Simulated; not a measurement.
With PBEsol in a plane-wave PAW code, Mo in the bcc (W type) structure (Im-3m) relaxes to a = 3.129 Å.

Electronic character: metallic (no gap).

Measured, for comparison: a (Å) 3.141 [static lattice; 0 K; as given in Daniel Mejia-Rodriguez, S. B. Trickey, Physical review. B. (2018), arXiv:1807.09216] against 3.129. The calculation is for a static lattice.

The cell was relaxed with PBEsol under the symmetry of its start. The run is not spin-polarised. Spin–orbit coupling is left out wherever it is not named.

Potentials: the later of the program's two PAW sets.
